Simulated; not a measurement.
TlCl (CsCl type): measured values beside static-lattice DFT from the program (plane waves, PAW), each functional on its own relaxed cell.

Basis and source of the measured values:
- ε∞: room temperature; 300 K; as given in arXiv:1907.03971
- ΔH_f: room temperature; 298 K; as given in Amanda Wang, Ryan Kingsbury, Matthew McDermott et al., Scientific Reports (2021), doi:10.1038/s41598-021-94550-5

```
quantity        measured  r²SCAN+D4
--------------  --------  ---------
ε∞                  4.76       4.60
ΔH_f (eV/atom)     -1.06      -1.15
```

Where the basis is not the static lattice, differences also hold thermal and zero-point effects, which the calculations leave out.

The cell was relaxed under the symmetry of its start. Scalar-relativistic: spin–orbit coupling is off unless named, which matters more the heavier the elements.

Potentials: the later of the program's two PAW sets.

The program is a plane-wave DFT code.

Formation energies count from the lowest solids of the elements computed at the same level, not from gases.
